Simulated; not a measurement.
According to HSE06 in a plane-wave PAW code, Mg2Si in the fluorite or antifluorite type structure (Fm-3m) relaxes to a = 6.337 Å. Si has 8 nearest neighbours from 2.74 Å (cubic); Mg has 4 nearest neighbours from 2.74 Å (tetrahedral).

The Kohn–Sham gap is 0.56 eV (indirect). The valence maximum lies at Γ and the conduction minimum at X (3 equivalent valleys).

The bulk modulus is 58.1 GPa. Bader charges are Si -3.07, Mg +1.53 e.

Measured, for comparison: gap (eV) 0.77 [indirect, Γ–X; temperature not stated; as given in Byungki Ryu, Sungjin Park, Eun-Ae Choi et al., Journal of the Korean Physical Society (2019), arXiv:1905.06140] against 0.56; B₀ (GPa) 55.0 [temperature not stated; sources disagree; as given in M. Råsander, M. A. Moram, The Journal of Chemical Physics (2015), arXiv:1505.02379] against 58.1. The calculation is for a static lattice.

The cell was relaxed with HSE06 under the symmetry of its start. The hybrid was solved on a coarse mesh, the path and, where they were found, the r²SCAN edge points; its band edges are the extreme levels among these.

Potentials: the later of the program's two PAW sets.
